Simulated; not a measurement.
# [CuH2]-: a spread of methods and bases

How do the results and run time of [CuH2]- respond when the settings are drawn wide?

The runs use an electronic-structure code, Gaussian basis; the settings change from run to run.

### Step 1. The relaxed structure

The structure was relaxed beforehand with r2SCAN-D4 in a triple-zeta def2 set.

3 atoms, charge -1, spin multiplicity 1.

Atoms are counted from 1 here; the program's logs count them from 0.

Bond lengths: Cu1–H2 1.554 Å, Cu1–H3 1.554 Å. Angles: H2–Cu1–H3 180.0°.

### Step 2. PBE0-DH/def2-SVP

Input file in.yaml:

```yaml
crystal:
  periodic: [false, false, false]
  atoms:
    - {symbol: Cu, position_ang: [0.000024, 0.000013, 0.000004]}
    - {symbol: H, position_ang: [-0.017519, -0.021663, 1.554207]}
    - {symbol: H, position_ang: [0.017495, 0.021650, -1.554211]}
basis:
  gaussian: {orbitals: def2-SVP}
total_charge: -1
hamiltonian: {xc: {name: PBE0-DH}}
```

Started as:

```sh
dft run in.yaml --threads 4 --pin off --events-out ev --progress --plain --max-ram 3916MiB
```

Log:

```text
Functional definition: PBE0-DH
  name "PBE0-DH"
  cite "Brémond & Adamo, J. Chem. Phys. 135, 024106 (2011) doi:10.1063/1.3604569"
  cite "Perdew, Burke & Ernzerhof, Phys. Rev. Lett. 77, 3865 (1996) doi:10.1103/PhysRevLett.77.3865"
  parameter a = 1/2
  parameter c = 1/8
  exchange = (1 - a)*pbe_x + a*exact_x
  correlation = (1 - c)*pbe_c + c*(mp2_os + mp2_ss)
452 factors; integrals over basis functions are off by at most 9.6e-4 eV
mean field evaluation 1: about -44640.5799 eV, gradient 1.1e2 eV
mean field evaluation 2: about -44640.5689 eV, gradient 1.1e2 eV
mean field evaluation 4: about -44654.8949 eV, gradient 8.2e0 eV
mean field evaluation 8: about -44655.0034 eV, gradient 1.8e-1 eV
mean field evaluation 16: about -44655.0036 eV, gradient 8.1e-6 eV
mean field -44655.00359110 eV, -1641.0411137244 hartree, gradient 8.1e-6 eV, S^2 0.000000; 0 other end points of the search recorded, 0 dependent functions left out
5 core orbitals not correlated: weight in the atoms' cores, before any rotation towards them, 1.000 or more for the frozen orbitals, at most 0.000 for the correlated occupied ones
reference -44655.00361222 eV, -1641.0411145004 hartree; 11, 11 occupied and 25, 25 virtual orbitals, 452 factors
second order -14.54108246 eV of doubles, -0.00000000 eV of singles
Total energy: -44656.82124752 eV, -1641.1079113659 hartree
```

Wall time 0.55 s (4 threads of Arm Neoverse N1, shared host).

### Step 3. PBE0/def2-TZVP

This run has density fitting with def2-universal-jkfit, D4 dispersion.

in.yaml: that of step 2 with these lines changed.

```diff
@@ -7,4 +7,6 @@
 basis:
-  gaussian: {orbitals: def2-SVP}
+  gaussian: {orbitals: def2-TZVP, fitting: {mean_field: def2-universal-jkfit}}
 total_charge: -1
-hamiltonian: {xc: {name: PBE0-DH}}
+hamiltonian: {xc: {name: PBE0}, dispersion: d4}
+scf: {omitted_lower_state_checks: [starts]}
+output: {forces: true}
```

Launched as before.

Log:

```text
Functional definition: PBE0
  name "PBE0"
  cite "Adamo & Barone, J. Chem. Phys. 110, 6158 (1999) doi:10.1063/1.478522"
  cite "Perdew, Burke & Ernzerhof, Phys. Rev. Lett. 77, 3865 (1996) doi:10.1103/PhysRevLett.77.3865"
  parent pbe
  parameter a = 0.25
  parameter kappa = 0.804
  parameter beta = 0.06672455060314922
  exchange = (1 - a)*pbe_x(kappa = kappa, mu = beta*pi^2/3) + a*exact_x
  correlation = pbe_c(beta = beta)
these checks for a lower state are left out or cut short: starts
300 factors; integrals over basis functions are off by at most 5.6e-1 eV
mean field evaluation 1: about -44428.4062 eV, gradient 4.8e2 eV
mean field evaluation 2: about -44273.0119 eV, gradient 6.5e2 eV
mean field evaluation 4: about -44666.2173 eV, gradient 2.8e1 eV
mean field evaluation 8: about -44666.7809 eV, gradient 1.1e-1 eV
mean field -44666.78094286 eV, -1641.4739234187 hartree, gradient 1.6e-5 eV, S^2 0.000000; 0 other end points of the search recorded, 0 dependent functions left out
the calculation of the forces begins
reference -44666.78097004 eV, -1641.4739244174 hartree; 16, 16 occupied and 41, 41 virtual orbitals, 300 factors
Total energy: -44666.82031714 eV, -1641.4753703966 hartree
Atom 0 at     0.000024     0.000013     0.000004 Å, force    -0.000123    -0.000066    -0.000097 eV/Å
Atom 1 at    -0.017519    -0.021663     1.554207 Å, force    -0.001837    -0.002315     0.168556 eV/Å
Atom 2 at     0.017495     0.021650    -1.554211 Å, force     0.001960     0.002381    -0.168458 eV/Å
Dipole moment:     0.000015     0.000008     0.000007 e Å
Checks for a lower state left out: starts
```

Run time: 0.45 s. Hardware: 4 threads of Arm Neoverse N1, shared host.

Largest force 0.169 eV/Å.

### Step 4. wPBEh/def2-TZVP

This run has charge 0, multiplicity 2, restricted open-shell orbitals, atoms shaken by 0.08 Å, the search for lower states set to full.

Input file in.yaml:

```yaml
crystal:
  periodic: [false, false, false]
  atoms:
    - {symbol: Cu, position_ang: [-0.059731, 0.025714, -0.042712]}
    - {symbol: H, position_ang: [0.054387, 0.106171, 1.523061]}
    - {symbol: H, position_ang: [0.123996, 0.007808, -1.595355]}
basis:
  gaussian: {orbitals: def2-TZVP}
magnetization: {spin_polarized: false, initial_magnetization: 1}
hamiltonian: {xc: {name: wPBEh}}
scf: {lower_state_search: full}
```

Same command.

Log:

```text
Functional definition: wPBEh
  name "wPBEh"
  cite "Heyd, Scuseria & Ernzerhof, J. Chem. Phys. 118, 8207 (2003) doi:10.1063/1.1564060"
  cite "Krukau, Vydrov, Izmaylov & Scuseria, J. Chem. Phys. 125, 224106 (2006) doi:10.1063/1.2404663"
  cite "Heyd & Scuseria, J. Chem. Phys. 120, 7274 (2004) doi:10.1063/1.1668634"
  cite "Ernzerhof & Perdew, J. Chem. Phys. 109, 3313 (1998) doi:10.1063/1.476928"
  cite "Perdew, Burke & Ernzerhof, Phys. Rev. Lett. 77, 3865 (1996) doi:10.1103/PhysRevLett.77.3865"
  parent pbe
  parameter a = 0.25
  parameter omega = 0.11/bohr
  exchange = wpbe_x - a*pbe_x_sr(omega) + a*exact_x_sr(omega)
  correlation = pbe_c
569 factors; integrals over basis functions are off by at most 9.7e-4 eV
38 factors; integrals over basis functions are off by at most 1.4e-5 eV
mean field evaluation 1: about -44661.3010 eV, gradient 5.2e1 eV
mean field evaluation 2: about -44661.3394 eV, gradient 5.2e1 eV
mean field evaluation 4: about -44662.6334 eV, gradient 4.0e1 eV
mean field evaluation 8: about -44663.9043 eV, gradient 1.1e1 eV
mean field evaluation 16: about -44664.2456 eV, gradient 2.5e-1 eV
mean field evaluation 32: about -44662.2091 eV, gradient 1.9e1 eV
mean field evaluation 64: about -44664.0606 eV, gradient 3.7e-1 eV
mean field evaluation 96: about -44663.9288 eV, gradient 1.6e0 eV
mean field evaluation 128: about -44640.0472 eV, gradient 9.0e1 eV
mean field evaluation 160: about -44663.2130 eV, gradient 1.4e1 eV
mean field evaluation 192: about -44664.0665 eV, gradient 3.7e-1 eV
mean field -44664.24795150 eV, -1641.3808377030 hartree, gradient 1.2e-5 eV, S^2 0.750000; 12 other end points of the search recorded, 0 dependent functions left out
reference -44664.24800352 eV, -1641.3808396146 hartree; 16, 15 occupied and 41, 42 virtual orbitals, 569 factors
Total energy: -44664.24800352 eV, -1641.3808396146 hartree
```

It took 8.5 s on 4 threads of Arm Neoverse N1, shared host.

### Step 5. revPBE0/def2-TZVPD

This run has D3(BJ) dispersion.

Input file in.yaml:

```yaml
crystal:
  periodic: [false, false, false]
  atoms:
    - {symbol: Cu, position_ang: [0.000024, 0.000013, 0.000004]}
    - {symbol: H, position_ang: [-0.017519, -0.021663, 1.554207]}
    - {symbol: H, position_ang: [0.017495, 0.021650, -1.554211]}
basis:
  gaussian: {orbitals: def2-TZVPD}
total_charge: -1
hamiltonian: {xc: {name: revPBE0}, dispersion: d3bj}
scf: {omitted_lower_state_checks: [starts]}
output: {forces: true}
```

The command is unchanged.

Log:

```text
Functional definition: revPBE0
  name "revPBE0"
  cite "Zhang & Yang, Phys. Rev. Lett. 80, 890 (1998) doi:10.1103/PhysRevLett.80.890"
  cite "Adamo & Barone, J. Chem. Phys. 110, 6158 (1999) doi:10.1063/1.478522"
  cite "Perdew, Burke & Ernzerhof, Phys. Rev. Lett. 77, 3865 (1996) doi:10.1103/PhysRevLett.77.3865"
  parameter a = 0.25
  parameter kappa = 1.245
  parameter beta = 0.06672455060314922
  exchange = (1 - a)*pbe_x(kappa = kappa, mu = beta*pi^2/3) + a*exact_x
  correlation = pbe_c(beta = beta)
these checks for a lower state are left out or cut short: starts
630 factors; integrals over basis functions are off by at most 8.0e-4 eV
mean field evaluation 1: about -43849.3178 eV, gradient 5.4e2 eV
mean field evaluation 2: about -43937.6304 eV, gradient 7.5e2 eV
mean field evaluation 4: about -44543.3152 eV, gradient 3.9e2 eV
mean field evaluation 8: about -44669.9764 eV, gradient 3.6e0 eV
mean field evaluation 16: about -44669.9869 eV, gradient 2.0e-4 eV
mean field -44669.98693425 eV, -1641.5917414291 hartree, gradient 3.8e-5 eV, S^2 0.000000; 0 other end points of the search recorded, 0 dependent functions left out
the calculation of the forces begins
reference -44669.98696636 eV, -1641.5917426092 hartree; 16, 16 occupied and 50, 50 virtual orbitals, 630 factors
Total energy: -44670.03173485 eV, -1641.5933878208 hartree
Atom 0 at     0.000024     0.000013     0.000004 Å, force    -0.000090    -0.000048    -0.000096 eV/Å
Atom 1 at    -0.017519    -0.021663     1.554207 Å, force    -0.003070    -0.003830     0.276612 eV/Å
Atom 2 at     0.017495     0.021650    -1.554211 Å, force     0.003160     0.003878    -0.276516 eV/Å
Dipole moment:     0.000024     0.000013     0.000007 e Å
Checks for a lower state left out: starts
```

Run time: 0.8 s. Hardware: 4 threads of Arm Neoverse N1, shared host.

Largest force 0.277 eV/Å.

### Step 6. All runs side by side

```csv
level,charge,multiplicity,geometry,functions,energy (eV),time
PBE0-DH/def2-SVP,-1,1,relaxed,41,-44656.821,0.55 s
PBE0/def2-TZVP,-1,1,relaxed,57,-44666.820,0.45 s
wPBEh/def2-TZVP,0,2,shaken,57,-44664.248,8.5 s
revPBE0/def2-TZVPD,-1,1,relaxed,66,-44670.032,0.8 s
```

### Step 7. Results

```
                                         quantity                   value
                                             runs                       4
                                         quickest  PBE0/def2-TZVP, 0.45 s
                                          slowest  wPBEh/def2-TZVP, 8.5 s
spread of total energies, same state and geometry                 13.2 eV
```

wPBEh/def2-TZVP took 19 times as long as PBE0/def2-TZVP. The jobs differ in tasks and options as well as level. The totals spread over 13 eV; they can't be compared across methods or bases. At the r2SCAN-D4/def2-TZVPD geometry and in the same state, runs without warnings or point charges leave forces up to 0.28 eV/Å (revPBE0/def2-TZVPD).
